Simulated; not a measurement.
Results of HSE06-D3(BJ) (plane waves, PAW) for rock-salt CsF.

Settings: plane-wave cutoff 460 eV, 8×8×8 k mesh, Fermi–Dirac smearing 0.01 eV, scalar-relativistic PAW data made under PBE.

Response to compression and expansion:

```csv
V (Å³/atom),P (GPa),direct gap at Γ (eV),smallest gap on the k mesh (eV)
25.039,1.58,8.135,7.402
25.698,0.73,7.986,7.450
26.544,-0.18,7.806,7.344
27.016,-0.61,7.710,7.278
27.675,-1.14,7.582,7.189
```

The fundamental gap (7.37 eV at the equilibrium volume, on the SCF mesh) lies elsewhere than Γ–Γ.

Measured, for comparison: band gap 9.9 eV (temperature not stated, not corrected to a static lattice, our sources range from 9.90 to 10.00; as tabulated in Aguado et al. (1998), arXiv:cond-mat/9809176).

Spin–orbit coupling is not included.

The program is an electronic-structure code.
